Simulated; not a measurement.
In DFT-r²SCAN with PAW potentials, CdIn₂Te₄ in the tetragonal phase (I-4; Cd on 2a, In on 2b, In on 2d, Te on 8g) relaxes to a = 6.362 Å, c = 12.582 Å. Cd has 4 nearest neighbours from 2.85 Å (tetrahedral); In on 2b has 4 nearest neighbours from 2.82 Å (tetrahedral); In on 2d has 4 nearest neighbours from 2.82 Å (tetrahedral); Te has 3 nearest neighbours from 2.82 Å (trigonal pyramidal). Against the elements it lies at -0.51 eV/atom, with no fitted shifts.

The Kohn–Sham gap is 1.35 eV (direct). The valence maximum lies at Γ and the conduction minimum at Γ.

Measured, for comparison: gap (eV) 1.26 [temperature not stated; as given in Sangtae Kim, Miso Lee, Changho Hong et al., Scientific Data (2020), doi:10.1038/s41597-020-00723-8] against 1.35 (no spin–orbit coupling). The calculation is for a static lattice.

The first step of the workflow began from a Materials Project structure, measured or hypothetical; the Crystallography Open Database files this formula in space group No. 82, but the cells were not matched. Its standing as an ambient phase is unchecked. The cell was relaxed with r²SCAN under the symmetry of its start; its stability against distortions is not shown here. The references are the lowest solids computed at this level, not always the standard phases. Scalar-relativistic: spin–orbit coupling is off unless named, which matters more the heavier the elements.

Potentials: the earlier of the program's two PAW sets. The files were generated under PBE; for other functionals the program regenerates the frozen cores, and for LDA and PBEsol the local potential too.
